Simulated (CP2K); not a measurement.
# PBE0/TZV2P-MOLOPT-PBE0-GTH (core potential) run of C2H4O (oxirane)

Wanted: the energy of C2H4O (oxirane). 

The results are computed with CP2K 2026.2.

**What was measured.**

From NIST CCCBDB, for the gas: dipole moment 1.89 D.

The runs below are set against these values where they give the same quantity.

### 1 The structure to begin with

C2H4O has 7 atoms, charge 0, and is taken as a singlet. As SMILES, `C1CO1`. The coordinates come from a PBE0-D4/def2-TZVP relaxation.

Bond lengths: C1–C2 1.458 Å, C1–O3 1.416 Å, C2–O3 1.416 Å, C1–H4 1.087 Å, C1–H5 1.087 Å, C2–H6 1.087 Å, C2–H7 1.087 Å. Some angles: C1–C2–O3 59.0°, C2–C1–O3 59.0°, C1–O3–C2 62.0°, C1–C2–H6 119.5°, C1–C2–H7 119.5°, O3–C2–H6 115.3°, O3–C2–H7 115.3°, C2–C1–H4 119.5°, C2–C1–H5 119.5°, O3–C1–H4 115.3°.

### 2 A single-point energy at PBE0/TZV2P-MOLOPT-PBE0-GTH (core potential)

job.inp

```
&GLOBAL
 PROJECT_NAME job
 RUN_TYPE ENERGY
 PRINT_LEVEL MEDIUM
&END GLOBAL
&FORCE_EVAL
 METHOD QS
 &DFT
  BASIS_SET_FILE_NAME BASIS_MOLOPT_UZH
  BASIS_SET_FILE_NAME BASIS_ADMM_UZH
  POTENTIAL_FILE_NAME POTENTIAL_UZH
  # Quickstep
  &QS
   METHOD GPW
   EPS_DEFAULT 1.0E-10
  &END QS
  # plane-wave cutoff in Ry
  &MGRID
   CUTOFF 400
   REL_CUTOFF 50
   NGRIDS 4
  &END MGRID
  &POISSON
   PERIODIC NONE
   POISSON_SOLVER WAVELET
  &END POISSON
  # self-consistent field
  &SCF
   SCF_GUESS ATOMIC
   EPS_SCF 1.0E-06
   MAX_SCF 150
   ADDED_MOS 10
   &DIAGONALIZATION
    ALGORITHM STANDARD
   &END DIAGONALIZATION
   &MIXING
    METHOD DIRECT_P_MIXING
    ALPHA 0.4
   &END MIXING
  &END SCF
  &XC
   &XC_FUNCTIONAL
    &PBE
     SCALE_X 0.75
     SCALE_C 1.0
    &END PBE
   &END XC_FUNCTIONAL
   # exact exchange
   &HF
    FRACTION 0.25
    &SCREENING
     EPS_SCHWARZ 1.0E-09
    &END SCREENING
    &MEMORY
     MAX_MEMORY 1050
    &END MEMORY
   &END HF
  &END XC
  &AUXILIARY_DENSITY_MATRIX_METHOD
   ADMM_TYPE ADMMS
   EXCH_CORRECTION_FUNC PBEX
  &END AUXILIARY_DENSITY_MATRIX_METHOD
  # extra output
  &PRINT
   &MOMENTS
    PERIODIC F
    REFERENCE COM
    MAX_MOMENT 1
   &END MOMENTS
   &MO ON
    ENERGIES T
    OCCUPATION_NUMBERS T
    NDIGITS 6
    &EACH
     QS_SCF 0
    &END EACH
    ADD_LAST NUMERIC
   &END MO
   &HIRSHFELD OFF
   &END HIRSHFELD
  &END PRINT
 &END DFT
 &SUBSYS
  # vacuum box
  &CELL
   ABC 12.9 12.9 12.9
   PERIODIC NONE
  &END CELL
  &COORD
   SCALED T
   C    0.44624806   0.46343798   0.47554264
   C    0.54349612   0.49732171   0.52210853
   O    0.46675969   0.56991085   0.49239535
   H    0.44510853   0.43926744   0.39482946
   H    0.38625581   0.43008915   0.52442636
   H    0.55489147   0.48884109   0.60517054
   H    0.61374419   0.49801938   0.47557364
  &END COORD
  &KIND C
   BASIS_SET ORB TZV2P-MOLOPT-PBE0-GTH-q4
   BASIS_SET AUX_FIT admm-tzp-q4
   POTENTIAL GTH-PBE0-q4
  &END KIND
  &KIND O
   BASIS_SET ORB TZV2P-MOLOPT-PBE0-GTH-q6
   BASIS_SET AUX_FIT admm-tzp-q6
   POTENTIAL GTH-PBE0-q6
  &END KIND
  &KIND H
   BASIS_SET ORB TZV2P-MOLOPT-PBE0-GTH-q1
   BASIS_SET AUX_FIT admm-tzp-q1
   POTENTIAL GTH-PBE0-q1
  &END KIND
 &END SUBSYS
&END FORCE_EVAL
```

Command:

```bash
OMP_NUM_THREADS=1 cp2k.psmp -i job.inp > job.out 2>&1
```

The program printed:

```text
CP2K| version string:                                       CP2K version 2026.2
[...]
 GLOBAL| Method name                                                        CP2K
[...]
 GLOBAL| Run type                                                         ENERGY
[...]
 DFT| Spin restricted Kohn-Sham (RKS) calculation                            RKS
 DFT| Multiplicity                                                             1
[...]
 DFT| Charge                                                                   0
[...]
 FUNCTIONAL| PBE:
 QS| Method:                                                                 GPW
[...]
 QS| Density cutoff [a.u.]:                                                200.0
[...]
 QS| Relative density cutoff [a.u.]:                                        25.0
[...]
                             - Atoms:                                          7
[...]
                             - Spherical basis functions:                    143
[...]
 Number of electrons:                                                         18
[...]
     1 P_Mix/Diag. 0.40E+00    6.0     1.15132291       -27.8701524154 -2.79E+01
[...]
    14 DIIS/Diag.  0.49E-06    4.6     0.00000044       -29.7190788719 -8.75E-12
  *** SCF run converged in    14 steps ***
[...]
  Overlap energy of the core charge distribution:               0.00000159408725
  Self energy of the core charge distribution:                -73.32950541890587
  Core Hamiltonian energy:                                     22.11252422296950
  Hartree energy:                                              29.91028720274118
  Exchange-correlation energy:                                 -6.47964404295859
  Hartree-Fock Exchange energy:                                -1.93274242980897
  Total energy:                                               -29.71907887187550
[...]
                     Mulliken Population Analysis
 #  Atom  Element  Kind  Atomic population                           Net charge
       1     C        1          3.974924                              0.025076
       2     C        1          3.974923                              0.025077
       3     O        2          6.289166                             -0.289166
       4     H        3          0.940234                              0.059766
       5     H        3          0.940248                              0.059752
       6     H        3          0.940240                              0.059760
       7     H        3          0.940265                              0.059735
 # Total charge                             18.000000                  0.000000
[...]
  Dipole moment [Debye]
    X=  0.5585723E+00 Y= -0.1779543E+01 Z=  0.1276230E+00  Total=      1.8695093
 ENERGY| Total FORCE_EVAL ( QS ) energy [hartree]            -29.719078871875503
[...]
```

Run time: 68 s. Hardware: 1 thread of Arm Neoverse V1, shared host; peak memory 1.7 GiB.

### 3 What came out

Level: PBE0/TZV2P-MOLOPT-PBE0-GTH (core potential).

| quantity | value |
| --- | --- |
| total energy | -29.71908 Eh |
| dipole moment | 1.87 D |
| HOMO energy | -7.85 eV |
| LUMO energy | 2.10 eV |
| HOMO–LUMO gap | 9.95 eV |

What this shows: The measured dipole moment is 1.89 D (NIST CCCBDB); the computed value is 0.02 D (1.1 %) too low.
